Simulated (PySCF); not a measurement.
**P2H4 (diphosphine): revPBE/aug-cc-pVDZ**

Aim: the vertical ionisation energy of P2H4 (diphosphine) at revPBE/aug-cc-pVDZ, from 2 runs. The job is set up through a Python script.

Program for the calculation: PySCF 2.14.0.

2 further runs of the same task are left out: 2 set aside as unsound or not needed. Runs told in other sessions of the task aren't counted.

## Step 1: Starting point

P2H4: 6 atoms, total charge 0, spin state singlet. As SMILES, `PP`. The shape is that of a PBE0-D4/def2-TZVP optimisation. This is one conformer, not always the lowest.

Bond lengths: P1–P2 2.227 Å, P1–H3 1.422 Å, P1–H4 1.422 Å, P2–H5 1.422 Å, P2–H6 1.422 Å. Angles: P1–P2–H5 93.6°, P1–P2–H6 93.6°, P2–P1–H3 93.6°, P2–P1–H4 93.6°, H5–P2–H6 92.0°, H3–P1–H4 92.0°.

## Step 2: The energy at revPBE/aug-cc-pVDZ

run.py reads:

```python
# PP
from pyscf import gto, dft

mol = gto.M(
    atom=[
    ('P', (0.365100, -1.048800, -0.082300)),
    ('P', (-0.365200, 1.049100, 0.078100)),
    ('H', (-0.497000, -1.521600, 0.945000)),
    ('H', (-0.572100, -1.392900, -1.094900)),
    ('H', (0.502800, 1.524600, -0.942900)),
    ('H', (0.566400, 1.389600, 1.097000)),
],
    max_memory=1860,
    charge=0,
    basis='aug-cc-pvdz',
    verbose=4,
    spin=0,
)

mf = dft.RKS(mol)
mf.xc = 'revpbe'
mf.grids.level = 5
mf.conv_tol = 1e-10
mf.kernel()
if not mf.converged:
    mf = mf.newton().run(mf.mo_coeff, mf.mo_occ)

etot = mf.e_tot
print('Final energy', etot)
```

Launch:

```
OMP_NUM_THREADS=1 python run.py
```

The program printed:

```text
PySCF version 2.14.0

[INPUT] num. atoms = 6
[INPUT] num. electrons = 34
[INPUT] charge = 0
[INPUT] spin (= nelec alpha-beta = 2S) = 0
[INPUT] symmetry False subgroup None
[INPUT] Mole.unit = angstrom
[INPUT] Symbol           X                Y                Z      unit          X                Y                Z       unit  Magmom
[INPUT]  1 P      0.365100000000  -1.048800000000  -0.082300000000 AA    0.689939008079  -1.981944759444  -0.155524460052 Bohr   0.0
[INPUT]  2 P     -0.365200000000   1.049100000000   0.078100000000 AA   -0.690127980691   1.982511677281   0.147587610329 Bohr   0.0
[INPUT]  3 H     -0.497000000000  -1.521600000000   0.945000000000 AA   -0.939193883909  -2.875407271138   1.785791187714 Bohr   0.0
[INPUT]  4 H     -0.572100000000  -1.392900000000  -1.094900000000 AA   -1.081112315864  -2.632199518907  -2.069061133786 Bohr   0.0
[INPUT]  5 H      0.502800000000   1.524600000000  -0.942900000000 AA    0.950154295431   2.881076449512  -1.781822762852 Bohr   0.0
[INPUT]  6 H      0.566400000000   1.389600000000   1.097000000000 AA    1.070340876954   2.625963422696   2.073029558648 Bohr   0.0

nuclear repulsion = 88.6190539750159
number of shells = 36
number of NR pGTOs = 144
number of NR cGTOs = 90
basis = aug-cc-pvdz
ecp = {}

******** <class 'pyscf.dft.rks.RKS'> ********
method = RKS
initial guess = minao
damping factor = 0
level_shift factor = 0
DIIS = <class 'pyscf.scf.diis.CDIIS'>
diis_start_cycle = 1
diis_space = 8
diis_damp = 0
SCF conv_tol = 1e-10
SCF conv_tol_grad = None
SCF max_cycles = 50
direct_scf = True
direct_scf_tol = 1e-13
XC library pyscf.dft.libxc version 7.0.0
    S. Lehtola, C. Steigemann, M. J.T. Oliveira, and M. A.L. Marques.,  SoftwareX 7, 1–5 (2018)
XC functionals = revpbe
    Y. Zhang and W. Yang.,  Phys. Rev. Lett. 80, 890 (1998)
    J. P. Perdew, K. Burke, and M. Ernzerhof.,  Phys. Rev. Lett. 77, 3865 (1996)
    J. P. Perdew, K. Burke, and M. Ernzerhof.,  Phys. Rev. Lett. 78, 1396 (1997)
radial grids:
    Treutler-Ahlrichs [JCP 102, 346 (1995); DOI:10.1063/1.469408] (M4) radial grids

becke partition: Becke, JCP 88, 2547 (1988); DOI:10.1063/1.454033
pruning grids: <function nwchem_prune>
grids dens level: 5
symmetrized grids: False
atomic radii adjust function: <function treutler_atomic_radii_adjust>
small_rho_cutoff = 0
Set gradient conv threshold to 1e-05
Initial guess from minao.
tot grids = 181336
init E= -684.896177473558
  HOMO = -0.254094147939581  LUMO = -0.0694590609335719  gap/eV = 5.02418
cycle= 1 E= -684.965619759714  delta_E= -0.0694  |g|= 0.11  |ddm|= 2.37
  HOMO = -0.193596775700364  LUMO = -0.0269136474367867  gap/eV = 4.53568
cycle= 2 E= -684.967034082718  delta_E= -0.00141  |g|= 0.0984  |ddm|= 0.499
  HOMO = -0.21409055976736  LUMO = -0.0416539263967732  gap/eV = 4.69224
cycle= 3 E= -684.970694221897  delta_E= -0.00366  |g|= 0.0243  |ddm|= 0.188
  HOMO = -0.214254693043368  LUMO = -0.041590611979494  gap/eV = 4.69843
cycle= 4 E= -684.970891340364  delta_E= -0.000197  |g|= 0.00665  |ddm|= 0.0435
  HOMO = -0.214169224008642  LUMO = -0.0414379082266962  gap/eV = 4.70026
cycle= 5 E= -684.970909888922  delta_E= -1.85e-05  |g|= 0.000411  |ddm|= 0.00958
  HOMO = -0.214167124405839  LUMO = -0.0414277642492662  gap/eV = 4.70048
cycle= 6 E= -684.970909959871  delta_E= -7.09e-08  |g|= 0.000106  |ddm|= 0.000633
  HOMO = -0.214150824865423  LUMO = -0.0414225338884173  gap/eV = 4.70018
cycle= 7 E= -684.970909964765  delta_E= -4.89e-09  |g|= 1.32e-05  |ddm|= 0.000176
  HOMO = -0.214152794312659  LUMO = -0.0414232218815007  gap/eV = 4.70021
cycle= 8 E= -684.970909964809  delta_E= -4.42e-11  |g|= 7.65e-06  |ddm|= 3.4e-05
  HOMO = -0.214153054373564  LUMO = -0.0414233680213525  gap/eV = 4.70021
Extra cycle  E= -684.970909964769  delta_E= 4.05e-11  |g|= 1.21e-05  |ddm|= 3.17e-05
converged SCF energy = -684.970909964769
Final energy -684.9709099647688
```

Run time: 11 s. Hardware: 1 thread of Arm Neoverse V1, shared host; peak memory 0.44 GiB.

## Step 3: The doublet cation, same level

geometry.xyz reads:

```xyz
6

P      0.365100    -1.048800    -0.082300
P     -0.365200     1.049100     0.078100
H     -0.497000    -1.521600     0.945000
H     -0.572100    -1.392900    -1.094900
H      0.502800     1.524600    -0.942900
H      0.566400     1.389600     1.097000
```

job.py reads:

```python
from pyscf import gto, dft

mol = gto.M(
    atom='geometry.xyz',
    charge=1,
    verbose=3,
    spin=1,
    max_memory=1860,
    basis='aug-cc-pvdz',
)

mf = dft.UKS(mol)
mf.xc = 'revpbe'
mf.conv_tol = 1e-10
mf.grids.level = 5
mf.kernel()
if not mf.converged:
    mf = mf.newton().run(mf.mo_coeff, mf.mo_occ)

energy = mf.e_tot
print('E = %.10f Eh' % energy)
```

Launch:

```
OMP_NUM_THREADS=1 python job.py
```

The program printed:

```text
converged SCF energy = -684.644480817941  <S^2> = 0.75632503  2S+1 = 2.0063151
E = -684.6444808179 Eh
```

Run time: 23 s. Hardware: 1 thread of Arm Neoverse V1, shared host; peak memory 0.45 GiB.

## Step 4: Results

Level: revPBE/aug-cc-pVDZ.

| quantity | value |
| --- | --- |
| singlet P2H4: total energy | -684.97091 Eh |
| singlet P2H4: dipole moment | 0.00 D |
| singlet P2H4: HOMO energy | -5.83 eV |
| singlet P2H4: LUMO energy | -1.13 eV |
| singlet P2H4: HOMO–LUMO gap | 4.70 eV |
| doublet cation: total energy | -684.64448 Eh |
| doublet cation: HOMO energy (highest over α and β) | -13.14 eV |
| doublet cation: LUMO energy (lowest over α and β) | -11.92 eV |
| doublet cation: ⟨S²⟩ | 0.756 |
| vertical ionisation energy (to the doublet cation) | 8.883 eV |

In words: The vertical ionisation energy comes to 8.88 eV (205 kcal/mol). −ε(HOMO) before ionisation, 5.83 eV, is 3.06 eV below this ionisation energy. Mulliken charges (singlet P2H4) run from -0.91 on P2 to +0.46 on H6; in a basis this large or diffuse they mean little.
